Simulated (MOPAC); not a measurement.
A run for MOPAC: AM1 on SO2 (SMILES O=S=O), 2S+1 = 1.

```
AM1 1SCF PRECISE CHARGE=0 THREADS=1
O2S

O     -1.23050770 1    -0.39238009 1     0.00000000 1
S     -0.00788686 1     0.36567011 1     0.00000000 1
O      1.24628141 1    -0.33896014 1     0.00000000 1
```

The log:

```
*******************************************************************************
 **                                                                           **
 **                              MOPAC v23.2.5                                **
 **                                                                           **
 *******************************************************************************
 ** MOPAC's Digital Object Identifier: https://doi.org/10.5281/zenodo.6511958 **
 **                                                                           **
 ** Please cite the open-source release paper for use of this MOPAC version:  **
 ** J. E. Moussa and J. J. P. Stewart (2026)                                  **
 ** MOPAC: An open-source semiempirical molecular orbital program             **
 ** J. Open Source Softw., 11(119), 8025, https://doi.org/10.21105/joss.08025 **
 *******************************************************************************

                              AM1 CALCULATION RESULTS

 *******************************************************************************
 *  AM1        - The AM1 Hamiltonian to be used
 *
 *
 *
 *                 CHARGE ON SYSTEM = 0
 *
 *
 *
 *  PRECISE    - TIGHTER CRITERIA TO BE USED
 *  1SCF       - DO 1 SCF AND THEN STOP
 *  THREADS=1  - MULTI-THREADING NOT USED
 *  T=         - A TIME OF 172800.0 SECONDS REQUESTED
 *  DUMP=N     - RESTART FILE WRITTEN EVERY 7200.0 SECONDS REQUESTED
 *******************************************************************************
AM1 1SCF PRECISE CHARGE=0 THREADS=1
 O2S

   ATOM   CHEMICAL          X               Y               Z
  NUMBER   SYMBOL      (ANGSTROMS)     (ANGSTROMS)     (ANGSTROMS)

     1       O         -1.23050770  *  -0.39238009  *   0.00000000  *
     2       S         -0.00788686  *   0.36567011  *   0.00000000  *
     3       O          1.24628141  *  -0.33896014  *   0.00000000  *



          CARTESIAN COORDINATES

    NO.       ATOM           X           Y           Z

     1         O         -1.2305     -0.3924      0.0000
     2         S         -0.0079      0.3657      0.0000
     3         O          1.2463     -0.3390      0.0000

  O: (AM1): M.J.S. DEWAR ET AL, J. AM. CHEM. SOC. 107 3902-3909 (1985)
  S: (AM1): M.J.S. DEWAR, Y-C YUAN, INORGANIC CHEMISTRY, 29, 3881:3890,  (1990)

           Empirical Formula: O2 S  =     3 atoms



      MOLECULAR POINT GROUP   :   C2v


      RHF CALCULATION, NO. OF DOUBLY OCCUPIED LEVELS = 9


 -------------------------------------------------------------------------------
 AM1 1SCF PRECISE CHARGE=0 THREADS=1
 O2S



     1SCF WAS SPECIFIED, SO BFGS WAS NOT USED
     SCF FIELD WAS ACHIEVED


                              AM1 CALCULATION
                                                       MOPAC v23.2.5 Linux




          FINAL HEAT OF FORMATION =        -43.56649 KCAL/MOL =    -182.28220 KJ/MOL


          COSMO AREA              =         74.97 SQUARE ANGSTROMS
          COSMO VOLUME            =         57.41 CUBIC ANGSTROMS

          IONIZATION POTENTIAL    =         10.231709 EV
          HOMO LUMO ENERGIES (EV) =        -10.232 -1.194
          NO. OF FILLED LEVELS    =          9
          MOLECULAR WEIGHT        =         64.0588         POINT GROUP:  C2v

          MOLECULAR DIMENSIONS (Angstroms)

            Atom       Atom       Distance
            O     3    O     1     2.47737
            S     2    O     1     0.73151
            O     1    S     2     0.00000


          SCF CALCULATIONS        =          1





   ATOM   CHEMICAL          X               Y               Z
  NUMBER   SYMBOL      (ANGSTROMS)     (ANGSTROMS)     (ANGSTROMS)

     1       O         -1.23050770  *  -0.39238009  *   0.00000000  *
     2       S         -0.00788686  *   0.36567011  *   0.00000000  *
     3       O          1.24628141  *  -0.33896014  *   0.00000000  *

                             CARTESIAN COORDINATES

   1    O       -1.230507700    -0.392380090     0.000000000
   2    S       -0.007886860     0.365670110     0.000000000
   3    O        1.246281410    -0.338960140     0.000000000


           Empirical Formula: O2 S  =     3 atoms



      MOLECULAR POINT GROUP   :   C2v


                  EIGENVALUES
 -37.61724 -36.75559 -19.86308 -17.02699 -16.80904 -16.11100 -12.91328 -12.40993
 -10.23171  -1.19355   1.56310   2.34666


              NET ATOMIC CHARGES AND DIPOLE CONTRIBUTIONS

  ATOM NO.   TYPE          CHARGE      No. of ELECS.   s-Pop       p-Pop
    1          O          -0.727330        6.7273     1.93355     4.79378
    2          S           1.454659        4.5453     1.71849     2.82686
    3          O          -0.727330        6.7273     1.93355     4.79378
 DIPOLE           X         Y         Z       TOTAL
 POINT-CHG.    -0.110     5.110     0.000     5.111
 HYBRID         0.037    -1.726    -0.000     1.727
 SUM           -0.073     3.384    -0.000     3.384


          ATOMIC ORBITAL ELECTRON POPULATIONS

     Atom    s        px        py        pz
    1  O   1.93355   1.41436   1.81198   1.56744
    2  S   1.71849   0.78833   1.17340   0.86512
    3  O   1.93355   1.39709   1.82925   1.56744

 **********************
 *                    *
 * JOB ENDED NORMALLY *
 *                    *
 **********************




 == MOPAC DONE ==
```

The run finished.

Cost: roughly 0.020 core-seconds.
